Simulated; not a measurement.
**CH6Si (singlet): one geometry, many settings at distance C1–H5 along a hydrogen transfer = 1.198 Å**

Aim: run CH6Si (singlet) at one geometry under a spread of methods and options, and see what each costs and gives.

Method: the settings change from run to run; program: unnamed code, Gaussian basis.

2 further runs of the same task are left out: 2 that didn't finish.

### 1 The system

The geometry derives from fragments relaxed apart (PBE0/def2-TZVP) and kept rigid, so it is no stationary point. A hydrogen atom is moved between rigid fragments.

8 atoms, charge 0, spin multiplicity 1.

Atoms are counted from 1 here; the program's logs count them from 0.

Bond lengths: C1–H2 1.090 Å, C1–H3 1.090 Å, C1–H4 1.090 Å, C1–H5 1.198 Å, H5–Si6 1.711 Å, Si6–H7 1.526 Å, Si6–H8 1.526 Å. Angles: H2–C1–H3 109.5°, H2–C1–H4 109.5°, H2–C1–H5 109.5°, H3–C1–H4 109.5°, H3–C1–H5 109.5°, H4–C1–H5 109.5°, C1–H5–Si6 180.0°, H5–Si6–H7 113.7°, H5–Si6–H8 113.7°, H7–Si6–H8 91.2°.

### 2 CISDT/STO-3G

in.yaml

```yaml
crystal:
  periodic: [false, false, false]
  atoms:
    - {symbol: C, position_ang: [-1.926763, 0.038195, -0.000001]}
    - {symbol: H, position_ang: [-2.289969, 1.065495, 0.000000]}
    - {symbol: H, position_ang: [-2.289969, -0.475456, 0.889668]}
    - {symbol: H, position_ang: [-2.289968, -0.475456, -0.889669]}
    - {symbol: H, position_ang: [-0.728763, 0.038195, 0.000000]}
    - {symbol: Si, position_ang: [0.982237, 0.038195, 0.000000]}
    - {symbol: H, position_ang: [1.594417, -0.836090, 1.090013]}
    - {symbol: H, position_ang: [1.594418, -0.836089, -1.090012]}
basis:
  gaussian: {orbitals: STO-3G}
correlation: {active_space: {ras: {orbitals: [7, 0, 7], electrons: 14, max_holes: 3, max_particles: 3}, fixed_orbitals: true}}
```

Command:

```console
$ dft run in.yaml --threads 1 --pin off --events-out ev --progress --plain --max-ram 2393MiB
```

The log of the run:

```text
Functional definition: HF
  name "HF"
  cite "Fock, Z. Phys. 61, 126 (1930) doi:10.1007/BF01340294"
  parent pbe
  exchange = exact_x
  correlation = 0
237 factors; integrals over basis functions are off by at most 3.6e-5 eV
mean field evaluation 1: about -8879.8495 eV, gradient 9.6e0 eV
mean field evaluation 2: about -8879.9048 eV, gradient 9.5e0 eV
mean field evaluation 4: about -8880.3932 eV, gradient 4.5e-1 eV
mean field evaluation 8: about -8880.3945 eV, gradient 1.1e-6 eV
mean field -8880.39451448 eV, -326.3484790595 hartree, gradient 6.7e-7 eV, S^2 0.000000; 0 other end points of the search recorded, 0 dependent functions left out
reference -8880.39451448 eV, -326.3484790595 hartree; 13, 13 occupied and 7, 7 virtual orbitals, 237 factors
state -8883.98065347 eV, -326.4802672366 hartree
Total energy: -8883.98065347 eV, -326.4802672366 hartree
```

Run time: 1.2 s. Hardware: 1 thread of Intel Xeon Platinum 8259CL at 2.50GHz, shared host.

From the report: 24,610 determinants.

### 3 HF/cc-pVDZ

in.yaml, as its differences from that of step 2:

```diff
@@ -12,3 +12,5 @@
 basis:
-  gaussian: {orbitals: STO-3G}
-correlation: {active_space: {ras: {orbitals: [7, 0, 7], electrons: 14, max_holes: 3, max_particles: 3}, fixed_orbitals: true}}
+  gaussian: {orbitals: cc-pVDZ}
+magnetization: {spin_polarized: false}
+hamiltonian: {xc: hf}
+output: {orbitals: {seedname: orbitals}}
```

Launched as before.

The log of the run:

```text
Functional definition: HF
  name "HF"
  cite "Fock, Z. Phys. 61, 126 (1930) doi:10.1007/BF01340294"
  parent pbe
  exchange = exact_x
  correlation = 0
571 factors; integrals over basis functions are off by at most 1.2e-3 eV
mean field evaluation 1: about -8983.0108 eV, gradient 2.0e1 eV
mean field evaluation 2: about -8983.0122 eV, gradient 2.0e1 eV
mean field evaluation 4: about -8984.4007 eV, gradient 2.2e0 eV
mean field evaluation 8: about -8984.4508 eV, gradient 1.2e-1 eV
mean field -8984.45125695 eV, -330.1724938133 hartree, gradient 2.4e-5 eV, S^2 0.000000; 0 other end points of the search recorded, 0 dependent functions left out
reference -8984.45125695 eV, -330.1724938133 hartree; 13, 13 occupied and 49, 49 virtual orbitals, 571 factors
Total energy: -8984.45125695 eV, -330.1724938133 hartree
```

Wall time 0.72 s (1 thread of Intel Xeon Platinum 8259CL at 2.50GHz, shared host).

### 4 NEVPT2(12,8)/6-31G

in.yaml, as its differences from that of step 3:

```diff
@@ -12,5 +12,4 @@
 basis:
-  gaussian: {orbitals: cc-pVDZ}
-magnetization: {spin_polarized: false}
-hamiltonian: {xc: hf}
-output: {orbitals: {seedname: orbitals}}
+  gaussian: {orbitals: 6-31G}
+correlation: {method: sc_nevpt2, electrons: all, active_space: {window: {electrons: 12, orbitals: 8}}}
+accuracy: high
```

The command is unchanged.

The log of the run (excerpt; [...] marks lines left out):

```text
Functional definition: HF
  name "HF"
  cite "Fock, Z. Phys. 61, 126 (1930) doi:10.1007/BF01340294"
  parent pbe
[...]
835 factors; integrals over basis functions are off by at most 3.4e-9 eV
[...]
mean field -8982.61108475 eV, -330.1048687321 hartree, gradient 2.5e-8 eV, S^2 0.000000; 0 other end points of the search recorded, 0 dependent functions left out; unrestricted orbitals would lower it
reference -8982.61108475 eV, -330.1048687321 hartree; 13, 13 occupied and 21, 21 virtual orbitals, 835 factors
state -8983.55970722 eV, -330.1397299648 hartree
state -8983.55970722 eV, -330.1397299648 hartree; corrected -8986.73065833 eV, -330.2562602687 hartree
state -8983.55608935 eV, -330.1395970106 hartree
state -8983.55608935 eV, -330.1395970106 hartree; corrected -8986.76604885 eV, -330.2575608465 hartree
state -8983.55608935 eV, -330.1395970106 hartree; corrected -8986.76604885 eV, -330.2575608465 hartree
WARN: 3 active orbitals are nearly empty or full. The corrections depend on them more than the energy does, and are more stable in an active space without them
WARN: the results are in doubt because another end's mean lies 0.004 eV lower, and its corrected mean 0.035 eV higher
Total energy: -8986.76604885 eV, -330.2575608465 hartree
In doubt: another end's mean lies 0.004 eV lower, and its corrected mean 0.035 eV higher
```

Run time: 11 s. Hardware: 1 thread of Intel Xeon Platinum 8259CL at 2.50GHz, shared host.

From the report: 394 determinants; active occupations 2.00, 2.00, 2.00, 2.00, 1.98, 1.97, 0.03, 0.03. Mind the lines of doubt at the end of the log.

### 5 BCCD on RHF/def2-SVP

in.yaml, as its differences from that of step 4:

```diff
@@ -12,4 +12,6 @@
 basis:
-  gaussian: {orbitals: 6-31G}
-correlation: {method: sc_nevpt2, electrons: all, active_space: {window: {electrons: 12, orbitals: 8}}}
+  gaussian: {orbitals: def2-SVP}
+magnetization: {spin_polarized: false}
+correlation: {method: bccd, electrons: outside_noble_gas}
 accuracy: high
+output: {forces: true}
```

Same command.

The log of the run (excerpt; [...] marks lines left out):

```text
Functional definition: HF
  name "HF"
  cite "Fock, Z. Phys. 61, 126 (1930) doi:10.1007/BF01340294"
  parent pbe
[...]
1362 factors; integrals over basis functions are off by at most 6.4e-9 eV
[...]
mean field -8981.10141604 eV, -330.0493894304 hartree, gradient 1.7e-8 eV, S^2 0.000000; 0 other end points of the search recorded, 0 dependent functions left out; unrestricted orbitals would lower it
6 core orbitals not correlated: weight in the atoms' cores, before any rotation towards them, 1.000 or more for the frozen orbitals, at most 0.000 for the correlated occupied ones
reference -8981.10141604 eV, -330.0493894304 hartree; 7, 7 occupied and 49, 49 virtual orbitals, 1362 factors
second order -7.13749342 eV of doubles, -0.00000000 eV of singles
cycle   1  -8.05256498 eV  change   -9.2e-1 eV  update   7.7e-2
[...]
cycle  24  -8.42043636 eV  change  -1.1e-10 eV  update   1.2e-9
[...]
Total energy: -8989.52185241 eV, -330.3588347591 hartree
Atom 0 at    -1.926763     0.038195    -0.000001 Å, force     0.730747    -0.691862    -0.000000 eV/Å
Atom 1 at    -2.289969     1.065495     0.000000 Å, force     0.358235     0.402517     0.000000 eV/Å
Atom 2 at    -2.289969    -0.475456     0.889668 Å, force     0.016442    -0.191160     0.301865 eV/Å
Atom 3 at    -2.289968    -0.475456    -0.889669 Å, force     0.016442    -0.191160    -0.301865 eV/Å
Atom 4 at    -0.728763     0.038195     0.000000 Å, force    -3.111470     0.236138    -0.000000 eV/Å
Atom 5 at     0.982237     0.038195     0.000000 Å, force     3.031038     0.894341     0.000000 eV/Å
Atom 6 at     1.594417    -0.836090     1.090013 Å, force    -0.520717    -0.229406     0.072484 eV/Å
Atom 7 at     1.594418    -0.836089    -1.090012 Å, force    -0.520717    -0.229406    -0.072484 eV/Å
Dipole moment:    -0.362559    -0.061739     0.000000 e Å
```

It took 20 s on 1 thread of Intel Xeon Platinum 8259CL at 2.50GHz, shared host; peak memory 0.4 GiB.

From the report: correlation -8.4204 eV; largest double amplitude 0.10.

### 6 The runs in one table

 † marks a result that the program doubts.

| level | correlated | functions | energy (eV) | time |
| --- | --- | --- | --- | --- |
| CISDT/STO-3G | outside noble gas | 20 | -8883.9807 | 1.2 s |
| HF/cc-pVDZ |  | 62 | -8984.4513 | 0.72 s |
| NEVPT2(12,8)/6-31G † | all | 34 | -8986.7660 | 11 s |
| BCCD on RHF/def2-SVP | outside noble gas | 62 | -8989.5219 | 20 s |

### 7 What came out

```
quantity                       value
    runs                           4
quickest          HF/cc-pVDZ, 0.72 s
 slowest  BCCD on RHF/def2-SVP, 20 s
```

What this shows: Total energies in different bases, with other cores or another treatment of relativity can't be set against each other. BCCD on RHF/def2-SVP took 28 times as long as HF/cc-pVDZ; the jobs differ in more than the method.
